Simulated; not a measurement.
**LiN+ (quartet): PBE, BLYP, r2SCAN, B97M-V, PBE0, B3LYP, wB97M-V, B2PLYP over vertical gaps between states, def2-QZVPP**

How well do these functionals follow the top wave-function level for LiN+ (quartet) over vertical gaps between states?

Method: def2-QZVPP, all electrons in the functionals, frozen cores in the correlation of double hybrids and RPA; program: unnamed code, Gaussian basis.

The runs, in order: PBE, BLYP, r2SCAN, B97M-V, PBE0, B3LYP, wB97M-V, B2PLYP, at charge 1, quartet; charge 1, doublet; charge 1, sextet.

## 1. The system

The geometry is a PBE0/def2-TZVP stationary point (not a proven minimum).

2 atoms, charge 1, spin multiplicity 4.

Atoms are counted from 1 here; the program's logs count them from 0.

Bond lengths: N1–Li2 2.224 Å.

No dispersion term is added; B97M-V, wB97M-V hold VV10 nonlocal correlation. B3LYP takes the VWN-RPA correlation.

The geometry shown and the zero of energy belong to the point charge 1, quartet. The yardstick, UCCSD(T), and other wave-function levels (R restricted, U unrestricted, valence and pair active spaces) come from earlier runs.

## 2. PBE, charge 1, quartet

in.yaml

```yaml
crystal:
  periodic: [false, false, false]
  atoms:
    - {symbol: N, position_ang: [0.000000, 0.000000, 0.000000]}
    - {symbol: Li, position_ang: [0.000000, 0.000000, 2.223900]}
basis:
  gaussian: {orbitals: "def2-QZVPP.json"}
total_charge: 1
magnetization: {spin_polarized: true, initial_magnetization: 3}
hamiltonian: {xc: {name: PBE}}
output: {orbitals: {seedname: orbitals}}
```

The run is started by

```
> dft run in.yaml --threads 1 --pin off --events-out ev --progress --plain --max-ram 2393MiB
```

Standard output:

```text
Functional definition: PBE
  name "PBE"
  cite "Perdew, Burke & Ernzerhof, Phys. Rev. Lett. 77, 3865 (1996) doi:10.1103/PhysRevLett.77.3865"
  parent pbe
  parameter kappa = 0.804
  parameter beta = 0.06672455060314922
  exchange = pbe_x(kappa = kappa, mu = beta*pi^2/3)
  correlation = pbe_c(beta = beta)
338 factors; their error is unknown
mean field evaluation 1: about -1677.2409 eV, gradient 3.2e1 eV
mean field evaluation 2: about -1676.2250 eV, gradient 3.3e1 eV
mean field evaluation 4: about -1681.7163 eV, gradient 6.9e-1 eV
mean field evaluation 8: about -1681.7027 eV, gradient 5.1e-3 eV
mean field -1681.70273592 eV, -61.8014356459 hartree, gradient 2.3e-6 eV, S^2 3.752362; 0 other end points of the search recorded, 0 dependent functions left out
reference -1681.70276842 eV, -61.8014368404 hartree; 6, 3 occupied and 86, 89 virtual orbitals, 338 factors
Total energy: -1681.70276842 eV, -61.8014368404 hartree
```

It took 1.1 s on 1 thread of Arm Neoverse V1, shared host.

From the report: ⟨S²⟩ of the determinant 3.752 (pure quartet: 3.75).

## 3. PBE, charge 1, doublet

Changes to in.yaml since step 2:

```diff
@@ -8,3 +8,3 @@
 total_charge: 1
-magnetization: {spin_polarized: true, initial_magnetization: 3}
+magnetization: {spin_polarized: true, initial_magnetization: 1}
 hamiltonian: {xc: {name: PBE}}
```

The command is unchanged.

Standard output, cut to the lines that bear on the results:

```text
Functional definition: PBE
  name "PBE"
  cite "Perdew, Burke & Ernzerhof, Phys. Rev. Lett. 77, 3865 (1996) doi:10.1103/PhysRevLett.77.3865"
  parent pbe
[...]
338 factors; their error is unknown
[...]
mean field -1680.68094450 eV, -61.7638855040 hartree, gradient 9.6e-6 eV, S^2 1.733448; 15 other end points of the search recorded, 0 dependent functions left out
reference -1680.68097430 eV, -61.7638865991 hartree; 5, 4 occupied and 87, 88 virtual orbitals, 338 factors
Total energy: -1680.68097430 eV, -61.7638865991 hartree
```

Run time: 11 s. Hardware: 1 thread of Arm Neoverse V1, shared host.

From the report: ⟨S²⟩ of the determinant 1.733 (pure doublet: 0.75). The determinant is far from a pure spin state, so its energy mixes those of several spin states (harmless only where they are near-degenerate, as at dissociation).

From charge 1, quartet: +98.6 kJ/mol.

## 4. PBE, charge 1, sextet

Changes to in.yaml since step 3:

```diff
@@ -8,3 +8,3 @@
 total_charge: 1
-magnetization: {spin_polarized: true, initial_magnetization: 1}
+magnetization: {spin_polarized: true, initial_magnetization: 5}
 hamiltonian: {xc: {name: PBE}}
```

Launched as before.

Standard output:

```text
Functional definition: PBE
  name "PBE"
  cite "Perdew, Burke & Ernzerhof, Phys. Rev. Lett. 77, 3865 (1996) doi:10.1103/PhysRevLett.77.3865"
  parent pbe
  parameter kappa = 0.804
  parameter beta = 0.06672455060314922
  exchange = pbe_x(kappa = kappa, mu = beta*pi^2/3)
  correlation = pbe_c(beta = beta)
338 factors; their error is unknown
mean field evaluation 1: about -1664.5961 eV, gradient 1.4e1 eV
mean field evaluation 2: about -1665.1102 eV, gradient 7.8e0 eV
mean field evaluation 4: about -1665.3726 eV, gradient 3.9e-2 eV
mean field evaluation 8: about -1665.3564 eV, gradient 2.3e-3 eV
mean field evaluation 16: about -1665.3564 eV, gradient 3.0e-5 eV
mean field -1665.35640052 eV, -61.2007188999 hartree, gradient 3.0e-5 eV, S^2 8.750009; 0 other end points of the search recorded, 0 dependent functions left out
reference -1665.35645601 eV, -61.2007209394 hartree; 7, 2 occupied and 85, 90 virtual orbitals, 338 factors
Total energy: -1665.35645601 eV, -61.2007209394 hartree
```

Run time: 1.4 s. Hardware: 1 thread of Arm Neoverse V1, shared host.

From the report: ⟨S²⟩ of the determinant 8.750 (pure sextet: 8.75).

From charge 1, quartet: +1577.2 kJ/mol.

## 5. BLYP, charge 1, quartet

Changes to in.yaml since step 4:

```diff
@@ -8,4 +8,3 @@
 total_charge: 1
-magnetization: {spin_polarized: true, initial_magnetization: 5}
-hamiltonian: {xc: {name: PBE}}
-output: {orbitals: {seedname: orbitals}}
+magnetization: {spin_polarized: true, initial_magnetization: 3}
+hamiltonian: {xc: {name: BLYP}}
```

Launched as before.

Standard output:

```text
Functional definition: BLYP
  name "BLYP"
  cite "Becke, Phys. Rev. A 38, 3098 (1988) doi:10.1103/PhysRevA.38.3098"
  cite "Lee, Yang & Parr, Phys. Rev. B 37, 785 (1988) doi:10.1103/PhysRevB.37.785"
  parameter beta = 0.0042
  parameter a = 0.04918
  parameter b = 0.132
  parameter c = 0.2533
  parameter d = 0.349
  exchange = b88_x(beta = beta)
  correlation = lyp_c(a = a, b = b, c = c, d = d)
338 factors; their error is unknown
mean field evaluation 1: about -1679.1236 eV, gradient 3.4e1 eV
mean field evaluation 2: about -1677.1067 eV, gradient 3.7e1 eV
mean field evaluation 4: about -1683.8903 eV, gradient 7.8e-1 eV
mean field evaluation 8: about -1683.8779 eV, gradient 3.4e-3 eV
mean field -1683.87786821 eV, -61.8813702835 hartree, gradient 7.4e-5 eV, S^2 3.752894; 0 other end points of the search recorded, 0 dependent functions left out
reference -1683.87808162 eV, -61.8813781261 hartree; 6, 3 occupied and 86, 89 virtual orbitals, 338 factors
Total energy: -1683.87808162 eV, -61.8813781261 hartree
```

Run time: 1.3 s. Hardware: 1 thread of Arm Neoverse V1, shared host.

From the report: ⟨S²⟩ of the determinant 3.753 (pure quartet: 3.75).

## 6. BLYP, charge 1, doublet

Changes to in.yaml since step 5:

```diff
@@ -8,3 +8,3 @@
 total_charge: 1
-magnetization: {spin_polarized: true, initial_magnetization: 3}
+magnetization: {spin_polarized: true, initial_magnetization: 1}
 hamiltonian: {xc: {name: BLYP}}
```

Same command.

Standard output, cut to the lines that bear on the results:

```text
Functional definition: BLYP
  name "BLYP"
  cite "Becke, Phys. Rev. A 38, 3098 (1988) doi:10.1103/PhysRevA.38.3098"
  cite "Lee, Yang & Parr, Phys. Rev. B 37, 785 (1988) doi:10.1103/PhysRevB.37.785"
[...]
338 factors; their error is unknown
[...]
mean field -1682.98733676 eV, -61.8486438562 hartree, gradient 8.0e-6 eV, S^2 1.728818; 14 other end points of the search recorded, 0 dependent functions left out
reference -1682.98755260 eV, -61.8486517882 hartree; 5, 4 occupied and 87, 88 virtual orbitals, 338 factors
Total energy: -1682.98755260 eV, -61.8486517882 hartree
```

Wall time 12 s (1 thread of Arm Neoverse V1, shared host).

From the report: ⟨S²⟩ of the determinant 1.729 (pure doublet: 0.75). The determinant is far from a pure spin state, so its energy mixes those of several spin states (harmless only where they are near-degenerate, as at dissociation).

From charge 1, quartet: +85.9 kJ/mol.

## 7. BLYP, charge 1, sextet

Changes to in.yaml since step 6:

```diff
@@ -8,3 +8,3 @@
 total_charge: 1
-magnetization: {spin_polarized: true, initial_magnetization: 1}
+magnetization: {spin_polarized: true, initial_magnetization: 5}
 hamiltonian: {xc: {name: BLYP}}
```

The command is unchanged.

Standard output:

```text
Functional definition: BLYP
  name "BLYP"
  cite "Becke, Phys. Rev. A 38, 3098 (1988) doi:10.1103/PhysRevA.38.3098"
  cite "Lee, Yang & Parr, Phys. Rev. B 37, 785 (1988) doi:10.1103/PhysRevB.37.785"
  parameter beta = 0.0042
  parameter a = 0.04918
  parameter b = 0.132
  parameter c = 0.2533
  parameter d = 0.349
  exchange = b88_x(beta = beta)
  correlation = lyp_c(a = a, b = b, c = c, d = d)
338 factors; their error is unknown
mean field evaluation 1: about -1665.9277 eV, gradient 1.5e1 eV
mean field evaluation 2: about -1666.4730 eV, gradient 8.6e0 eV
mean field evaluation 4: about -1666.7876 eV, gradient 4.8e-2 eV
mean field evaluation 8: about -1666.7714 eV, gradient 2.5e-3 eV
mean field evaluation 16: about -1666.7714 eV, gradient 4.1e-5 eV
mean field -1666.77141637 eV, -61.2527197734 hartree, gradient 4.1e-5 eV, S^2 8.750015; 0 other end points of the search recorded, 0 dependent functions left out
reference -1666.77174300 eV, -61.2527317769 hartree; 7, 2 occupied and 85, 90 virtual orbitals, 338 factors
Total energy: -1666.77174300 eV, -61.2527317769 hartree
```

It took 1.4 s on 1 thread of Arm Neoverse V1, shared host.

From the report: ⟨S²⟩ of the determinant 8.750 (pure sextet: 8.75).

From charge 1, quartet: +1650.5 kJ/mol.

## 8. r2SCAN, charge 1, quartet

Changes to in.yaml since step 7:

```diff
@@ -8,3 +8,3 @@
 total_charge: 1
-magnetization: {spin_polarized: true, initial_magnetization: 5}
-hamiltonian: {xc: {name: BLYP}}
+magnetization: {spin_polarized: true, initial_magnetization: 3}
+hamiltonian: {xc: {name: r2SCAN}}
```

Launched as before.

Standard output:

```text
Functional definition: r2SCAN
  name "r2SCAN"
  cite "Furness, Kaplan, Ning, Perdew & Sun, J. Phys. Chem. Lett. 11, 8208 (2020) doi:10.1021/acs.jpclett.0c02405"
  cite "Furness, Kaplan, Ning, Perdew & Sun, J. Phys. Chem. Lett. 11, 9248 (2020) doi:10.1021/acs.jpclett.0c03077"
  parent r2scan
  parameter k0 = 0.174
  parameter k1 = 0.065
  parameter a1 = 4.9479
  exchange = r2scan_x(k0 = k0, k1 = k1, a1 = a1)
  correlation = r2scan_c
338 factors; their error is unknown
mean field evaluation 1: about -1680.1924 eV, gradient 2.9e1 eV
mean field evaluation 2: about -1681.7659 eV, gradient 2.1e1 eV
mean field evaluation 4: about -1683.6660 eV, gradient 3.6e-1 eV
mean field evaluation 8: about -1683.6497 eV, gradient 9.6e-3 eV
mean field evaluation 16: about -1683.6497 eV, gradient 6.7e-6 eV
mean field -1683.64969818 eV, -61.8729851895 hartree, gradient 6.7e-6 eV, S^2 3.754241; 0 other end points of the search recorded, 0 dependent functions left out
reference -1683.64970906 eV, -61.8729855892 hartree; 6, 3 occupied and 86, 89 virtual orbitals, 338 factors
Total energy: -1683.64970906 eV, -61.8729855892 hartree
```

Wall time 2.4 s (1 thread of Arm Neoverse V1, shared host).

From the report: ⟨S²⟩ of the determinant 3.754 (pure quartet: 3.75).

## 9. r2SCAN, charge 1, doublet

Changes to in.yaml since step 8:

```diff
@@ -8,3 +8,3 @@
 total_charge: 1
-magnetization: {spin_polarized: true, initial_magnetization: 3}
+magnetization: {spin_polarized: true, initial_magnetization: 1}
 hamiltonian: {xc: {name: r2SCAN}}
```

The command is unchanged.

Standard output, cut to the lines that bear on the results:

```text
Functional definition: r2SCAN
  name "r2SCAN"
  cite "Furness, Kaplan, Ning, Perdew & Sun, J. Phys. Chem. Lett. 11, 8208 (2020) doi:10.1021/acs.jpclett.0c02405"
  cite "Furness, Kaplan, Ning, Perdew & Sun, J. Phys. Chem. Lett. 11, 9248 (2020) doi:10.1021/acs.jpclett.0c03077"
  parent r2scan
[...]
338 factors; their error is unknown
[...]
mean field -1682.52054732 eV, -61.8314896607 hartree, gradient 8.9e-6 eV, S^2 1.745937; 13 other end points of the search recorded, 0 dependent functions left out
reference -1682.52055791 eV, -61.8314900498 hartree; 5, 4 occupied and 87, 88 virtual orbitals, 338 factors
Total energy: -1682.52055791 eV, -61.8314900498 hartree
```

Run time: 25 s. Hardware: 1 thread of Arm Neoverse V1, shared host.

From the report: ⟨S²⟩ of the determinant 1.746 (pure doublet: 0.75). The determinant is far from a pure spin state, so its energy mixes those of several spin states (harmless only where they are near-degenerate, as at dissociation).

From charge 1, quartet: +108.9 kJ/mol.

## 10. r2SCAN, charge 1, sextet

Changes to in.yaml since step 9:

```diff
@@ -8,3 +8,3 @@
 total_charge: 1
-magnetization: {spin_polarized: true, initial_magnetization: 1}
+magnetization: {spin_polarized: true, initial_magnetization: 5}
 hamiltonian: {xc: {name: r2SCAN}}
```

Same command.

Standard output:

```text
Functional definition: r2SCAN
  name "r2SCAN"
  cite "Furness, Kaplan, Ning, Perdew & Sun, J. Phys. Chem. Lett. 11, 8208 (2020) doi:10.1021/acs.jpclett.0c02405"
  cite "Furness, Kaplan, Ning, Perdew & Sun, J. Phys. Chem. Lett. 11, 9248 (2020) doi:10.1021/acs.jpclett.0c03077"
  parent r2scan
  parameter k0 = 0.174
  parameter k1 = 0.065
  parameter a1 = 4.9479
  exchange = r2scan_x(k0 = k0, k1 = k1, a1 = a1)
  correlation = r2scan_c
338 factors; their error is unknown
mean field evaluation 1: about -1667.1901 eV, gradient 1.2e1 eV
mean field evaluation 2: about -1667.6223 eV, gradient 5.3e0 eV
mean field evaluation 4: about -1667.7323 eV, gradient 2.8e-2 eV
mean field evaluation 8: about -1667.7150 eV, gradient 4.9e-4 eV
mean field evaluation 16: about -1666.2773 eV, gradient 1.6e0 eV
mean field -1667.71504909 eV, -61.2873976362 hartree, gradient 6.2e-6 eV, S^2 8.750047; 0 other end points of the search recorded, 0 dependent functions left out
reference -1667.71507217 eV, -61.2873984845 hartree; 7, 2 occupied and 85, 90 virtual orbitals, 338 factors
Total energy: -1667.71507217 eV, -61.2873984845 hartree
```

Wall time 2.6 s (1 thread of Arm Neoverse V1, shared host).

From the report: ⟨S²⟩ of the determinant 8.750 (pure sextet: 8.75).

From charge 1, quartet: +1537.5 kJ/mol.

## 11. B97M-V, charge 1, quartet

Changes to in.yaml since step 10:

```diff
@@ -8,3 +8,3 @@
 total_charge: 1
-magnetization: {spin_polarized: true, initial_magnetization: 5}
-hamiltonian: {xc: {name: r2SCAN}}
+magnetization: {spin_polarized: true, initial_magnetization: 3}
+hamiltonian: {xc: {name: B97M-V}}
```

Same command.

Standard output, cut to the lines that bear on the results:

```text
Functional definition: B97M-V
  name "B97M-V"
  cite "Mardirossian & Head-Gordon, J. Chem. Phys. 142, 074111 (2015) doi:10.1063/1.4907719"
  cite "Becke, J. Chem. Phys. 107, 8554 (1997) doi:10.1063/1.475007"
  cite "Vydrov & Van Voorhis, J. Chem. Phys. 133, 244103 (2010) doi:10.1063/1.3521275"
  # Of w^i u^j: cxij and so on, Table III.
[...]
  gx(w, u) = cx00 + cx01*u + cx02*u^2 + (cx10 + cx11*u)*w
  gss(w, u) = css00 + css02*u^2 + css10*w + (css32*w^3 + css42*w^4)*u^2
  gos(w, u) = cos00 + cos01*u + cos03*u^3 + cos10*w + cos32*w^3*u^2
[...]
      + integral(e_c_pw_mod_opposite_spin*gos(b97_w_opposite, b97_u_opposite)) + vv10(b, c)
338 factors; their error is unknown
[...]
mean field -1684.91613157 eV, -61.9195257582 hartree, gradient 1.3e-5 eV, S^2 3.756308; 0 other end points of the search recorded, 0 dependent functions left out
reference -1684.91617618 eV, -61.9195273974 hartree; 6, 3 occupied and 86, 89 virtual orbitals, 338 factors
Total energy: -1684.91617618 eV, -61.9195273974 hartree
```

Wall time 3.3 s (1 thread of Arm Neoverse V1, shared host).

From the report: ⟨S²⟩ of the determinant 3.756 (pure quartet: 3.75).

## 12. B97M-V, charge 1, doublet

Changes to in.yaml since step 11:

```diff
@@ -8,3 +8,3 @@
 total_charge: 1
-magnetization: {spin_polarized: true, initial_magnetization: 3}
+magnetization: {spin_polarized: true, initial_magnetization: 1}
 hamiltonian: {xc: {name: B97M-V}}
```

The command is unchanged.

Standard output, cut to the lines that bear on the results:

```text
Functional definition: B97M-V
  name "B97M-V"
  cite "Mardirossian & Head-Gordon, J. Chem. Phys. 142, 074111 (2015) doi:10.1063/1.4907719"
  cite "Becke, J. Chem. Phys. 107, 8554 (1997) doi:10.1063/1.475007"
  cite "Vydrov & Van Voorhis, J. Chem. Phys. 133, 244103 (2010) doi:10.1063/1.3521275"
  # Of w^i u^j: cxij and so on, Table III.
[...]
  gx(w, u) = cx00 + cx01*u + cx02*u^2 + (cx10 + cx11*u)*w
  gss(w, u) = css00 + css02*u^2 + css10*w + (css32*w^3 + css42*w^4)*u^2
  gos(w, u) = cos00 + cos01*u + cos03*u^3 + cos10*w + cos32*w^3*u^2
[...]
      + integral(e_c_pw_mod_opposite_spin*gos(b97_w_opposite, b97_u_opposite)) + vv10(b, c)
338 factors; their error is unknown
[...]
mean field -1683.47120059 eV, -61.8664255237 hartree, gradient 6.9e-6 eV, S^2 1.723456; 13 other end points of the search recorded, 0 dependent functions left out
reference -1683.47124364 eV, -61.8664271059 hartree; 5, 4 occupied and 87, 88 virtual orbitals, 338 factors
Total energy: -1683.47124364 eV, -61.8664271059 hartree
```

Wall time 35 s (1 thread of Arm Neoverse V1, shared host).

From the report: ⟨S²⟩ of the determinant 1.723 (pure doublet: 0.75). The determinant is far from a pure spin state, so its energy mixes those of several spin states (harmless only where they are near-degenerate, as at dissociation).

From charge 1, quartet: +139.4 kJ/mol.

## 13. B97M-V, charge 1, sextet

Changes to in.yaml since step 12:

```diff
@@ -8,3 +8,3 @@
 total_charge: 1
-magnetization: {spin_polarized: true, initial_magnetization: 1}
+magnetization: {spin_polarized: true, initial_magnetization: 5}
 hamiltonian: {xc: {name: B97M-V}}
```

The command is unchanged.

Standard output, cut to the lines that bear on the results:

```text
Functional definition: B97M-V
  name "B97M-V"
  cite "Mardirossian & Head-Gordon, J. Chem. Phys. 142, 074111 (2015) doi:10.1063/1.4907719"
  cite "Becke, J. Chem. Phys. 107, 8554 (1997) doi:10.1063/1.475007"
  cite "Vydrov & Van Voorhis, J. Chem. Phys. 133, 244103 (2010) doi:10.1063/1.3521275"
  # Of w^i u^j: cxij and so on, Table III.
[...]
  gx(w, u) = cx00 + cx01*u + cx02*u^2 + (cx10 + cx11*u)*w
  gss(w, u) = css00 + css02*u^2 + css10*w + (css32*w^3 + css42*w^4)*u^2
  gos(w, u) = cos00 + cos01*u + cos03*u^3 + cos10*w + cos32*w^3*u^2
[...]
      + integral(e_c_pw_mod_opposite_spin*gos(b97_w_opposite, b97_u_opposite)) + vv10(b, c)
338 factors; their error is unknown
[...]
mean field -1668.34942269 eV, -61.3107104360 hartree, gradient 7.2e-5 eV, S^2 8.750072; 0 other end points of the search recorded, 0 dependent functions left out
reference -1668.34950265 eV, -61.3107133743 hartree; 7, 2 occupied and 85, 90 virtual orbitals, 338 factors
Total energy: -1668.34950265 eV, -61.3107133743 hartree
```

Run time: 4.3 s. Hardware: 1 thread of Arm Neoverse V1, shared host.

From the report: ⟨S²⟩ of the determinant 8.750 (pure sextet: 8.75).

From charge 1, quartet: +1598.4 kJ/mol.

## 14. PBE0, charge 1, quartet

Changes to in.yaml since step 13:

```diff
@@ -8,3 +8,4 @@
 total_charge: 1
-magnetization: {spin_polarized: true, initial_magnetization: 5}
-hamiltonian: {xc: {name: B97M-V}}
+magnetization: {spin_polarized: true, initial_magnetization: 3}
+hamiltonian: {xc: {name: PBE0}}
+output: {orbitals: {seedname: orbitals}}
```

The command is unchanged.

Standard output:

```text
Functional definition: PBE0
  name "PBE0"
  cite "Adamo & Barone, J. Chem. Phys. 110, 6158 (1999) doi:10.1063/1.478522"
  cite "Perdew, Burke & Ernzerhof, Phys. Rev. Lett. 77, 3865 (1996) doi:10.1103/PhysRevLett.77.3865"
  parent pbe
  parameter a = 0.25
  parameter kappa = 0.804
  parameter beta = 0.06672455060314922
  exchange = (1 - a)*pbe_x(kappa = kappa, mu = beta*pi^2/3) + a*exact_x
  correlation = pbe_c(beta = beta)
338 factors; their error is unknown
mean field evaluation 1: about -1679.1308 eV, gradient 2.7e1 eV
mean field evaluation 2: about -1680.8294 eV, gradient 1.8e1 eV
mean field evaluation 4: about -1682.1590 eV, gradient 1.9e-1 eV
mean field evaluation 8: about -1682.1480 eV, gradient 4.3e-3 eV
mean field -1682.14795253 eV, -61.8177970546 hartree, gradient 5.5e-6 eV, S^2 3.752811; 0 other end points of the search recorded, 0 dependent functions left out
reference -1682.14797581 eV, -61.8177979102 hartree; 6, 3 occupied and 86, 89 virtual orbitals, 338 factors
Total energy: -1682.14797581 eV, -61.8177979102 hartree
```

Wall time 1.1 s (1 thread of Arm Neoverse V1, shared host).

From the report: ⟨S²⟩ of the determinant 3.753 (pure quartet: 3.75).

## 15. PBE0, charge 1, doublet

Changes to in.yaml since step 14:

```diff
@@ -8,3 +8,3 @@
 total_charge: 1
-magnetization: {spin_polarized: true, initial_magnetization: 3}
+magnetization: {spin_polarized: true, initial_magnetization: 1}
 hamiltonian: {xc: {name: PBE0}}
```

Same command.

Standard output:

```text
Functional definition: PBE0
  name "PBE0"
  cite "Adamo & Barone, J. Chem. Phys. 110, 6158 (1999) doi:10.1063/1.478522"
  cite "Perdew, Burke & Ernzerhof, Phys. Rev. Lett. 77, 3865 (1996) doi:10.1103/PhysRevLett.77.3865"
  parent pbe
  parameter a = 0.25
  parameter kappa = 0.804
  parameter beta = 0.06672455060314922
  exchange = (1 - a)*pbe_x(kappa = kappa, mu = beta*pi^2/3) + a*exact_x
  correlation = pbe_c(beta = beta)
338 factors; their error is unknown
mean field evaluation 1: about -1676.4123 eV, gradient 2.7e1 eV
mean field evaluation 2: about -1677.6701 eV, gradient 2.1e1 eV
mean field evaluation 4: about -1679.6577 eV, gradient 8.1e-2 eV
mean field evaluation 8: about -1679.6453 eV, gradient 2.3e-3 eV
mean field evaluation 16: about -1681.0516 eV, gradient 5.9e-1 eV
mean field evaluation 32: about -1679.6577 eV, gradient 3.6e-2 eV
mean field -1681.05272970 eV, -61.7775483580 hartree, gradient 5.0e-6 eV, S^2 1.736785; 7 other end points of the search recorded, 0 dependent functions left out
reference -1681.05275086 eV, -61.7775491355 hartree; 5, 4 occupied and 87, 88 virtual orbitals, 338 factors
Total energy: -1681.05275086 eV, -61.7775491355 hartree
```

It took 7 s on 1 thread of Arm Neoverse V1, shared host.

From the report: ⟨S²⟩ of the determinant 1.737 (pure doublet: 0.75). The determinant is far from a pure spin state, so its energy mixes those of several spin states (harmless only where they are near-degenerate, as at dissociation).

From charge 1, quartet: +105.7 kJ/mol.

(Continued in part 2 of 2.)
